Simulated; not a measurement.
**YN: computed property card**

YN:
Space group Fm-3m (No. 225); a = 4.896 Å, b = 4.896 Å, c = 4.896 Å, α = 90.00°, β = 90.00°, γ = 90.00°

| atom | site | symmetry | x | y | z |
|---|---|---|---|---|---|
| Y | 4b | m-3m | 0.5000 | 0.5000 | 0.5000 |
| N | 4a | m-3m | 0.0000 | 0.0000 | 0.0000 |
(The calculation used a cell of 2 atoms; values per cell refer to that cell.)

Space group Fm-3m (No. 225), rock salt; conventional cell a = 4.8958 Å, b = 4.8958 Å, c = 4.8958 Å, α = 90.00°, β = 90.00°, γ = 90.00°.

Method: DFT-r²SCAN with PAW potentials. The cell and atoms are relaxed at this level. Other levels are named where they apply.

Cell and energy:

Volume per atom: 14.67 Å³
Density: 5.83 g/cm³
Formation energy from the elements (no fitted shifts): -1.97 eV/atom

Electronic structure:

- Band gap = 0.58 eV (indirect)
- Valence-band maximum = at Γ
- Conduction-band minimum = at X (3 equivalent valleys)
- Smallest direct gap on the standard path = 0.98 eV
- Electron effective mass = 0.15, 0.15, 1.3 mₑ (principal values)
- Hole effective mass, band 1 of 3 at the edge = 1.1 along [100], 1.1 along [110], 0.49 along [111] (mₑ)
- Hole effective mass, band 2 of 3 at the edge = 1.1 along [100], 0.39 along [110], 0.49 along [111] (mₑ)
- Hole effective mass, band 3 of 3 at the edge = 0.17 along [100], 0.23 along [110], 0.27 along [111] (mₑ)

Mechanics:

Bulk modulus (Birch–Murnaghan fit): 1690 kbar
Pressure derivative B′: 4.2
Elastic constants (relaxed ions, GPa): C11 = 336, C12 = 86.6, C44 = 132
Mechanical stability: stable (all eigenvalues of C positive)
Hill bulk and shear moduli: 170 and 129 GPa
Young's modulus: 308 GPa
Poisson's ratio: 0.20
Debye temperature from the elastic constants: 631 K

Measured values beside these (the calculation is for a static lattice, so differences also hold thermal and zero-point effects unless the basis says static lattice):

| quantity | measured | r²SCAN | basis and source |
|---|---|---|---|
| a (Å) | 4.877 | 4.896 | temperature not stated; as given in G. Soto, M.G. Moreno-Armenta, A. Reyes-Serrato, Computational Materials Science (2007), arXiv:cond-mat/0703568 |
| ΔH_f (eV/atom) | -1.55 | -1.97 | room temperature; 298 K; as given in Rico Friedrich, Stefano Curtarolo, The Journal of Chemical Physics (2024), arXiv:2310.18187 |

The r²SCAN relaxation kept the symmetry of its start. The run is not spin-polarised. The references are the lowest solids computed at this level, not always the standard phases (solids in place of the gases). Scalar-relativistic: spin–orbit coupling is off unless named, which matters more the heavier the elements.

Potentials: the later of the program's two PAW sets.
